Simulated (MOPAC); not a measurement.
Input for MOPAC: PM6 on CH5N (SMILES CN), a point of a bond scan (R = 1.755 Å).

```
PM6 1SCF PRECISE CHARGE=0 THREADS=1
CH5N

C     -0.70005941 1     0.06748855 1     0.07138632 1
N      1.02413327 1    -0.07219865 1    -0.22415532 1
H     -1.23298531 1    -0.63141399 1    -0.57539667 1
H     -1.03026206 1     1.07211150 1    -0.19787553 1
H     -1.01405252 1    -0.12459213 1     1.10674035 1
H      1.35360808 1    -1.00163439 1     0.00713256 1
H      1.54140445 1     0.57645745 1     0.35685614 1
```

Output:

```
*******************************************************************************
 **                                                                           **
 **                              MOPAC v23.2.5                                **
 **                                                                           **
 *******************************************************************************
 ** MOPAC's Digital Object Identifier: https://doi.org/10.5281/zenodo.6511958 **
 **                                                                           **
 ** Please cite the open-source release paper for use of this MOPAC version:  **
 ** J. E. Moussa and J. J. P. Stewart (2026)                                  **
 ** MOPAC: An open-source semiempirical molecular orbital program             **
 ** J. Open Source Softw., 11(119), 8025, https://doi.org/10.21105/joss.08025 **
 *******************************************************************************

                              PM6 CALCULATION RESULTS

 *******************************************************************************
 *  PM6        - The PM6 Hamiltonian to be used
 *
 *
 *
 *                 CHARGE ON SYSTEM = 0
 *
 *
 *
 *  PRECISE    - TIGHTER CRITERIA TO BE USED
 *  1SCF       - DO 1 SCF AND THEN STOP
 *  THREADS=1  - MULTI-THREADING NOT USED
 *  T=         - A TIME OF 172800.0 SECONDS REQUESTED
 *  DUMP=N     - RESTART FILE WRITTEN EVERY 7200.0 SECONDS REQUESTED
 *******************************************************************************
PM6 1SCF PRECISE CHARGE=0 THREADS=1
 CH5N

   ATOM   CHEMICAL          X               Y               Z
  NUMBER   SYMBOL      (ANGSTROMS)     (ANGSTROMS)     (ANGSTROMS)

     1       C         -0.70005941  *   0.06748855  *   0.07138632  *
     2       N          1.02413327  *  -0.07219865  *  -0.22415532  *
     3       H         -1.23298531  *  -0.63141399  *  -0.57539667  *
     4       H         -1.03026206  *   1.07211150  *  -0.19787553  *
     5       H         -1.01405252  *  -0.12459213  *   1.10674035  *
     6       H          1.35360808  *  -1.00163439  *   0.00713256  *
     7       H          1.54140445  *   0.57645745  *   0.35685614  *



          CARTESIAN COORDINATES

    NO.       ATOM           X           Y           Z

     1         C         -0.7001      0.0675      0.0714
     2         N          1.0241     -0.0722     -0.2242
     3         H         -1.2330     -0.6314     -0.5754
     4         H         -1.0303      1.0721     -0.1979
     5         H         -1.0141     -0.1246      1.1067
     6         H          1.3536     -1.0016      0.0071
     7         H          1.5414      0.5765      0.3569

 General Reference for PM6:
 "Optimization of Parameters for Semiempirical Methods V: Modification of NDDO Approximations
 and Application to 70 Elements", J. J. P. Stewart, J. Mol. Mod., 13, 1173-1213 (2007)
 URL: https://link.springer.com/article/10.1007/s00894-007-0233-4

           Empirical Formula: C H5 N  =     7 atoms



      MOLECULAR POINT GROUP   :   Cs


      RHF CALCULATION, NO. OF DOUBLY OCCUPIED LEVELS = 7


 -------------------------------------------------------------------------------
 PM6 1SCF PRECISE CHARGE=0 THREADS=1
 CH5N



     1SCF WAS SPECIFIED, SO BFGS WAS NOT USED
     SCF FIELD WAS ACHIEVED


                              PM6 CALCULATION
                                                       MOPAC v23.2.5 Linux




          FINAL HEAT OF FORMATION =         20.81826 KCAL/MOL =      87.10360 KJ/MOL


          COSMO AREA              =         74.22 SQUARE ANGSTROMS
          COSMO VOLUME            =         54.71 CUBIC ANGSTROMS

          IONIZATION POTENTIAL    =          9.595019 EV
          HOMO LUMO ENERGIES (EV) =         -9.595  2.036
          NO. OF FILLED LEVELS    =          7
          MOLECULAR WEIGHT        =         31.0572         POINT GROUP:  Cs

          MOLECULAR DIMENSIONS (Angstroms)

            Atom       Atom       Distance
            H     7    H     3     3.16627
            H     6    H     4     2.86022
            H     5    N     2     1.76906


          SCF CALCULATIONS        =          1





   ATOM   CHEMICAL          X               Y               Z
  NUMBER   SYMBOL      (ANGSTROMS)     (ANGSTROMS)     (ANGSTROMS)

     1       C         -0.70005941  *   0.06748855  *   0.07138632  *
     2       N          1.02413327  *  -0.07219865  *  -0.22415532  *
     3       H         -1.23298531  *  -0.63141399  *  -0.57539667  *
     4       H         -1.03026206  *   1.07211150  *  -0.19787553  *
     5       H         -1.01405252  *  -0.12459213  *   1.10674035  *
     6       H          1.35360808  *  -1.00163439  *   0.00713256  *
     7       H          1.54140445  *   0.57645745  *   0.35685614  *

                             CARTESIAN COORDINATES

   1    C       -0.700059410     0.067488550     0.071386320
   2    N        1.024133270    -0.072198650    -0.224155320
   3    H       -1.232985310    -0.631413990    -0.575396670
   4    H       -1.030262060     1.072111500    -0.197875530
   5    H       -1.014052520    -0.124592130     1.106740350
   6    H        1.353608080    -1.001634390     0.007132560
   7    H        1.541404450     0.576457450     0.356856140


           Empirical Formula: C H5 N  =     7 atoms



      MOLECULAR POINT GROUP   :   Cs


                  EIGENVALUES
 -29.01251 -23.90104 -16.23061 -14.33417 -13.39462 -13.38453  -9.59502   2.03609
   5.36821   5.59324   5.85297   6.25903   7.06831


              NET ATOMIC CHARGES AND DIPOLE CONTRIBUTIONS

  ATOM NO.   TYPE          CHARGE      No. of ELECS.   s-Pop       p-Pop
    1          C          -0.286582        4.2866     1.11404     3.17254
    2          N          -0.526861        5.5269     1.65384     3.87302
    3          H           0.144403        0.8556     0.85560
    4          H           0.144403        0.8556     0.85560
    5          H           0.122920        0.8771     0.87708
    6          H           0.200858        0.7991     0.79914
    7          H           0.200858        0.7991     0.79914
 DIPOLE           X         Y         Z       TOTAL
 POINT-CHG.    -1.004    -0.088     0.937     1.376
 HYBRID         0.175    -0.265     1.100     1.145
 SUM           -0.829    -0.353     2.037     2.227


          ATOMIC ORBITAL ELECTRON POPULATIONS

     Atom    s        px        py        pz
    1  C   1.11404   0.88237   1.16115   1.12903
    2  N   1.65384   1.07823   1.18913   1.60566
    3  H   0.85560
    4  H   0.85560
    5  H   0.87708
    6  H   0.79914
    7  H   0.79914

 **********************
 *                    *
 * JOB ENDED NORMALLY *
 *                    *
 **********************




 == MOPAC DONE ==
```

The run finished.

Cost: about 0.010 core-seconds (a rough figure).
